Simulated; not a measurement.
One crystal and one scan (energy against volume) at two levels, PBE (plane waves to 420 eV, PAW, scalar-relativistic) and PBEsol (plane waves to 420 eV, PAW, scalar-relativistic), each from its own relaxed cell, both on a 13×13×13 k-mesh. The cell shown is that of PBE.

MgO (rock salt)

```xyz
2
Lattice="0.0000 2.1269 2.1269 2.1269 0.0000 2.1269 2.1269 2.1269 0.0000" Properties=species:S:1:pos:R:3 pbc="T T T"
Mg     2.1269     2.1269     2.1269
O      0.0000     0.0000     0.0000
```

Equation-of-state scan: isotropic scaling of the cell above, V₀ being its volume. Symmetry pins the atoms to their sites.

Energies are smeared free energies. MgO was relaxed with its symmetry unable to fall. The relaxation of MgO began in Pnma and ended in this group. Percentages come from the unrounded values. Both scans cover V/V₀ from 0.900 to 1.100.

Results of PBE:

| Quantity | Result |
|---|---|
| Lattice constant a (Å) | 4.254 |
| Band gap of the relaxed cell, no spin-orbit coupling (eV) | 4.46 |
| Pressure at the smallest volume (GPa) | 19.5 |
| Energy cost of the largest compression (meV/atom) | 53.5 |
| Energy cost of the largest expansion (meV/atom) | 38.1 |
| Bulk modulus B₀ (third-order Birch-Murnaghan fit) (GPa) | 149.0 |
| Pressure for 5 % compression (fit) (GPa) | 8.5 |

Task: What does PBEsol give for the same quantities?

Result: 
```csv
quantity,PBEsol,PBE − PBEsol
Lattice constant a (Å),4.214,+0.040 (+0.9 %)
"Band gap of the relaxed cell, no spin-orbit coupling (eV)",4.62,-0.16 (-3.5 %)
Pressure at the smallest volume (GPa),20.6,-1.1 (-5 %)
Energy cost of the largest compression (meV/atom),55.0,-1.5 (-2.7 %)
Energy cost of the largest expansion (meV/atom),39.1,-1.0 (-2.6 %)
Bulk modulus B₀ (third-order Birch-Murnaghan fit) (GPa),157.4,-8.4 (-5.4 %)
Pressure for 5 % compression (fit) (GPa),9.0,-0.5 (-5 %)
```

PBE gives the higher value for: lattice constant a. PBE gives the lower value for: band gap of the relaxed cell, no spin-orbit coupling; pressure at the smallest volume; energy cost of the largest compression; energy cost of the largest expansion; bulk modulus B₀; pressure for 5 % compression. For the lattice constant a the reference is 4.189 Å (measured, corrected to the static lattice; as given in Daniel Mejia-Rodriguez, S. B. Trickey, Physical Review B (2018), arXiv:1807.09216): PBEsol lies nearer. For the bulk modulus B₀ the reference is 169.8 GPa (measured, corrected to the static lattice; as given in Daniel Mejia-Rodriguez, S. B. Trickey, Physical Review B (2018), arXiv:1807.09216): both lie below it, PBEsol nearer. 

(Under strain, the slope of the energy per volume gives the stress and its curvature an elastic modulus.)
